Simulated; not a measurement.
# P₂H₃ (doublet): inputs that go wrong at a displaced geometry (v1)

4 inputs are run for P₂H₃ (doublet) as typed; the log has to tell whether the result can be used and what must change.

Program: an electronic-structure code, Gaussian basis. Level of theory: the settings change from run to run. These are calculated values, not measurements.

25 further runs of the same task are left out: 11 that didn't finish, 14 set aside as unsound or not needed.

## (1) What is computed

The geometry is a PBE0/def2-TZVP stationary point (not a proven minimum) with its atoms shifted at random (size 0.040 Å).

5 atoms, charge 0, spin multiplicity 2.

Atoms are counted from 1 here; the program's logs count them from 0.

Bond lengths: P1–P2 2.184 Å, P1–H3 1.399 Å, P1–H4 1.455 Å, P2–H5 1.439 Å. Angles: P2–P1–H3 98.3°, P2–P1–H4 95.4°, H3–P1–H4 97.0°, P1–P2–H5 94.2°.

As a file:

```xyz
5
charge 0, multiplicity 2
P     0.0952    0.0565    1.0662
P    -0.0430   -0.0904   -1.1085
H    -0.9982    0.9020    1.2812
H    -0.5953   -1.1968    1.3321
H    -0.0092    1.3342   -1.3116
```

## (2) Input 1

The input, in.yaml:

```yaml
crystal:
  periodic: [false, false, false]
  atoms:
    - {symbol: P, position_ang: [0.095166, 0.056539, 1.066169]}
    - {symbol: P, position_ang: [-0.043008, -0.090360, -1.108528]}
    - {symbol: H, position_ang: [-0.998244, 0.901978, 1.281204]}
    - {symbol: H, position_ang: [-0.595326, -1.196840, 1.332056]}
    - {symbol: H, position_ang: [-0.009229, 1.334184, -1.311578]}
basis:
  gaussian: {orbitals: cc-pVDZ}
magnetization: {spin_polarized: false, initial_magnetization: 1}
correlation: {active_space: {window: {electrons: 3, orbitals: 2}, states: [{multiplicity: 2, weights: [1, 1, 1, 0.5]}], root: 1}}
accuracy: high
output: {forces: true}
```

Launch:

```console
dft run in.yaml --threads 1 --pin off --events-out ev --progress --plain --max-ram 2393MiB
```

The program printed:

```text
Functional definition: HF
  name "HF"
  cite "Fock, Z. Phys. 61, 126 (1930) doi:10.1007/BF01340294"
  parent pbe
  exchange = exact_x
  correlation = 0
1148 factors; integrals over basis functions are off by at most 3.6e-9 eV
mean field evaluation 1: about -18589.6546 eV, gradient 1.1e1 eV
mean field evaluation 2: about -18589.6852 eV, gradient 1.1e1 eV
mean field evaluation 4: about -18590.6135 eV, gradient 1.5e0 eV
mean field evaluation 8: about -18590.6346 eV, gradient 1.3e-1 eV
mean field evaluation 16: about -18590.6348 eV, gradient 2.1e-8 eV
mean field -18590.63481167 eV, -683.1932281439 hartree, gradient 2.1e-8 eV, S^2 0.750000; 0 other end points of the search recorded, 0 dependent functions left out
reference -18590.63481167 eV, -683.1932281439 hartree; 17, 16 occupied and 34, 35 virtual orbitals, 1148 factors
Error: 4 states are sought, and the space of determinants holds 2 states of this symmetry and spin
```

Run time: 3.7 s. Hardware: 1 thread of Intel Xeon at 2.50GHz, shared host.

What is wrong: The run stopped with an error. It says: «4 states are sought, and the space of determinants holds 2 states of this symmetry and spin». Cure: ask for fewer states or enlarge the space.

## (3) Input 2

The input, in.yaml:

```yaml
crystal:
  periodic: [false, false, false]
  atoms:
    - {symbol: P, position_ang: [0.095166, 0.056539, 1.066169]}
    - {symbol: P, position_ang: [-0.043008, -0.090360, -1.108528]}
    - {symbol: H, position_ang: [-0.998244, 0.901978, 1.281204]}
    - {symbol: H, position_ang: [-0.595326, -1.196840, 1.332056]}
    - {symbol: H, position_ang: [-0.009229, 1.334184, -1.311578]}
basis:
  gaussian: {orbitals: cc-pVDZ}
magnetization: {spin_polarized: false, initial_magnetization: 1}
correlation: {method: sc_nevpt2, electrons: outside_noble_gas, active_space: {window: {electrons: 1, orbitals: 2}, states: [{multiplicity: 2, weights: [1, 0.5, 1]}], root: 1}}
```

Same command.

The program printed:

```text
Functional definition: HF
  name "HF"
  cite "Fock, Z. Phys. 61, 126 (1930) doi:10.1007/BF01340294"
  parent pbe
  exchange = exact_x
  correlation = 0
987 factors; integrals over basis functions are off by at most 1.8e-7 eV
mean field evaluation 1: about -18589.6574 eV, gradient 1.1e1 eV
mean field evaluation 2: about -18589.6843 eV, gradient 1.1e1 eV
mean field evaluation 4: about -18590.6135 eV, gradient 1.5e0 eV
mean field evaluation 8: about -18590.6346 eV, gradient 1.3e-1 eV
mean field -18590.63481160 eV, -683.1932281415 hartree, gradient 9.5e-7 eV, S^2 0.750000; 0 other end points of the search recorded, 0 dependent functions left out
reference -18590.63481160 eV, -683.1932281415 hartree; 17, 16 occupied and 34, 35 virtual orbitals, 987 factors
Error: 3 states are sought, and the space of determinants holds 2 states of this symmetry and spin
```

It took 3 s on 1 thread of Intel Xeon at 2.50GHz, shared host.

Diagnosis: The run stopped with an error. It says: «3 states are sought, and the space of determinants holds 2 states of this symmetry and spin». Cure: ask for fewer states or enlarge the space.

## (4) Input 3

The input, in.yaml:

```yaml
crystal:
  periodic: [false, false, false]
  atoms:
    - {symbol: P, position_ang: [0.095166, 0.056539, 1.066169]}
    - {symbol: P, position_ang: [-0.043008, -0.090360, -1.108528]}
    - {symbol: H, position_ang: [-0.998244, 0.901978, 1.281204]}
    - {symbol: H, position_ang: [-0.595326, -1.196840, 1.332056]}
    - {symbol: H, position_ang: [-0.009229, 1.334184, -1.311578]}
basis:
  gaussian: {orbitals: cc-pVDZ}
magnetization: {spin_polarized: false, initial_magnetization: 1}
correlation: {active_space: {ras: {orbitals: [6, 1, 34], electrons: 10, max_holes: 2, max_particles: 2}, fixed_orbitals: true}}
```

Launched as before.

The program printed:

```text
Functional definition: HF
  name "HF"
  cite "Fock, Z. Phys. 61, 126 (1930) doi:10.1007/BF01340294"
  parent pbe
  exchange = exact_x
  correlation = 0
517 factors; integrals over basis functions are off by at most 1.2e-3 eV
mean field evaluation 1: about -18589.6579 eV, gradient 1.1e1 eV
mean field evaluation 2: about -18589.6842 eV, gradient 1.1e1 eV
mean field evaluation 4: about -18590.6134 eV, gradient 1.5e0 eV
mean field evaluation 8: about -18590.6345 eV, gradient 1.3e-1 eV
mean field -18590.63473439 eV, -683.1932253039 hartree, gradient 9.0e-7 eV, S^2 0.750000; 0 other end points of the search recorded, 0 dependent functions left out
reference -18590.63473439 eV, -683.1932253039 hartree; 17, 16 occupied and 34, 35 virtual orbitals, 517 factors
Error: 10 electrons in 41 orbitals form no window around the highest filled level of the reference
```

Run time: 1.6 s. Hardware: 1 thread of Intel Xeon at 2.50GHz, shared host.

What is wrong: The run stopped with an error. The electron count of the restricted space is wrong. To mend it, count the correlated electrons again.

## (5) Input 4

The input, in.yaml:

```yaml
crystal:
  periodic: [false, false, false]
  atoms:
    - {symbol: P, position_ang: [0.095166, 0.056539, 1.066169]}
    - {symbol: P, position_ang: [-0.043008, -0.090360, -1.108528]}
    - {symbol: H, position_ang: [-0.998244, 0.901978, 1.281204]}
    - {symbol: H, position_ang: [-0.595326, -1.196840, 1.332056]}
    - {symbol: H, position_ang: [-0.009229, 1.334184, -1.311578]}
basis:
  gaussian: {orbitals: cc-pVDZ}
correlation: {method: fic_mrcisd_q, electrons: valence, active_space: {window: {electrons: 3, orbitals: 3}}}
magnetization: {spin_polarized: true, initial_magnetization: 1}
```

The command is unchanged.

The program printed:

```text
Error: invalid value for `correlation.active_space`: it starts from restricted Hartree–Fock orbitals; set hamiltonian.xc: hf without magnetization.spin_polarized
```

It took 0.08 s on 1 thread of Intel Xeon at 2.50GHz, shared host.

**Diagnosis.** The run was refused. An active space is asked on unrestricted orbitals. Cure: drop spin_polarized: true.

## (6) Summary

| input | level | ended | cause | time |
| --- | --- | --- | --- | --- |
| 1 | CASSCF(3,2)/cc-pVDZ | stopped by an error | 4 states are sought, and the space of determinants holds 2 states of this symmetry and spin | 3.7 s |
| 2 | NEVPT2(1,2)/cc-pVDZ | stopped by an error | 3 states are sought, and the space of determinants holds 2 states of this symmetry and spin | 3 s |
| 3 | CISD/cc-pVDZ | stopped by an error | the electron count of the restricted space is wrong | 1.6 s |
| 4 | MRCISD+Q(3,3)/cc-pVDZ | refused | an active space is asked on unrestricted orbitals | 0.08 s |

3 stopped by an error, 1 refused.
